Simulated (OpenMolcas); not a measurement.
**C3H8 (propane) at B86PBE/def2-TZVP**

What is the vertical singlet–triplet gap of C3H8 (propane) at B86PBE/def2-TZVP? 

The results are computed with OpenMolcas 26.06.

**Experimental background.**

NIST CCCBDB quotes, for the gas: dipole moment 0.08 D.

How close the calculation comes is told below.

## Step 1: The system as given

C3H8: 11 atoms, total charge 0, spin state singlet. SMILES: `CCC`. Geometry: relaxed at PBE0-D4/def2-TZVP.

Bond lengths: C1–C2 1.519 Å, C2–C3 1.519 Å, C1–H4 1.094 Å, C1–H5 1.094 Å, C1–H6 1.093 Å, C2–H7 1.095 Å, C2–H8 1.095 Å, C3–H9 1.093 Å, C3–H10 1.094 Å, C3–H11 1.094 Å. Some angles: C1–C2–C3 112.7°, C1–C2–H7 109.5°, C1–C2–H8 109.5°, C3–C2–H7 109.5°, C3–C2–H8 109.5°, C2–C1–H4 111.1°, C2–C1–H5 111.1°, C2–C1–H6 111.7°, C2–C3–H9 111.7°, C2–C3–H10 111.0°.

## Step 2: A single-point energy at B86PBE/def2-TZVP

Contents of struct.xyz:

```xyz
11

C     -0.832500     0.724300    -0.658500
C     -0.124000     0.185100     0.572600
C      0.924300    -0.861400     0.234500
H     -1.340400    -0.077400    -1.202300
H     -0.122300     1.189000    -1.348600
H     -1.581700     1.475200    -0.396800
H      0.347000     1.012100     1.114700
H     -0.861000    -0.244700     1.259400
H      1.423000    -1.237800     1.130800
H      1.692700    -0.448800    -0.425700
H      0.475000    -1.715700    -0.280200
```

Contents of job.inp:

```
&gateway
  baslib=$CurrDir
  coord=struct.xyz
  basis=def2-TZVP
  group=NoSym

&seward
  gridinput
  Grid=Coarse
  End of Grid

&scf
  ksdft=B86PBE
  prorbitals=0
```

The basis set def2-TZVP is read from a file made from the Basis Set Exchange's data (not shown).

Run with:

```sh
$ export MOLCAS_MEM=1860
$ pymolcas job.inp > job.log
```

What it wrote (excerpt; [...] marks lines left out):

```text
--- Start Module: gateway ---
[...]
--- Stop Module: gateway /rc=_RC_ALL_IS_WELL_ ---
--- Start Module: seward ---
[...]
      Basis functions          141
--- Stop Module: seward /rc=_RC_ALL_IS_WELL_ ---
[...]
--- Start Module: scf ---
[...]
       Convergence after  11 Iterations
[...]
::    Total KS-DFT energy                            -119.1687268054
[...]
      Total spin, S                                     0.0000000000
[...]
      Total electronic charge=   26.000000
      Total            charge=   -0.000000
[...]
      Dipole Moment (debye):
      Origin of the operator (angstrom)=   -0.0080    0.0120    0.0371
                   X= -1.7679E-02               Y=  2.6315E-02               Z=  8.1222E-02           Total=  8.7190E-02
      Quadrupole Moment (debye*angstrom):
[...]
--- Stop Module: scf /rc=_RC_ALL_IS_WELL_ ---
[...]
```

Wall time 28 s (1 thread of Arm Neoverse V1, shared host); peak memory 1.1 GiB.

## Step 3: The triplet, same level

struct.xyz is that of step 2.

Contents of job.input:

```
* C3H8 Kohn-Sham DFT

&GATEWAY
  BasLib=$CurrDir
  Coord=struct.xyz
  Basis=def2-TZVP
  Group=NoSym

&SEWARD
  GridInput
  Grid=Coarse
  End of Grid

&SCF
  UHF
  Spin=3
  KSDFT=B86PBE
  PrOrbitals=0
```

The basis set def2-TZVP is read from a file made from the Basis Set Exchange's data (not shown).

Run with:

```sh
$ export MOLCAS_MEM=1860
$ pymolcas job.input > job.log
```

What it wrote (excerpt; [...] marks lines left out):

```text
--- Start Module: gateway ---
[...]
--- Stop Module: gateway /rc=_RC_ALL_IS_WELL_ ---
--- Start Module: seward ---
[...]
      Basis functions          141
--- Stop Module: seward /rc=_RC_ALL_IS_WELL_ ---
[...]
--- Start Module: scf ---
[...]
       Convergence after  20 Iterations
[...]
::    Total KS-DFT energy                            -118.8631679818
[...]
      Total spin, S                                     1.0005363737
[...]
      Total electronic charge=   26.000000
      Total            charge=   -0.000000
[...]
      Dipole Moment (debye):
      Origin of the operator (angstrom)=   -0.0080    0.0120    0.0371
                   X=  9.1313E-02               Y= -1.3674E-01               Z= -4.2332E-01           Total=  4.5413E-01
      Quadrupole Moment (debye*angstrom):
[...]
--- Stop Module: scf /rc=_RC_ALL_IS_WELL_ ---
[...]
```

Run time: 45 s. Hardware: 1 thread of Arm Neoverse V1, shared host; peak memory 1.1 GiB.

## Step 4: Results

Level: B86PBE/def2-TZVP.

```
                                        quantity          value
                           singlet: total energy  -119.16873 Eh
                          singlet: dipole moment         0.09 D
                            singlet: HOMO energy       -7.73 eV
                            singlet: LUMO energy        0.50 eV
                          singlet: HOMO–LUMO gap        8.23 eV
                           triplet: total energy  -118.86317 Eh
                          triplet: dipole moment         0.45 D
     triplet: HOMO energy (highest over α and β)       -0.69 eV
                                   triplet: ⟨S²⟩          2.002
vertical energy of the triplet above the singlet       8.315 eV
```

In words: At this shape the triplet lies 8.31 eV (802 kJ/mol) above the singlet. Mulliken charges (singlet) run from -0.32 on C1 to +0.11 on H6. At B86PBE/def2-TZVP: The measured dipole moment is 0.08 D (NIST CCCBDB); the computed value is within 0.01 D.
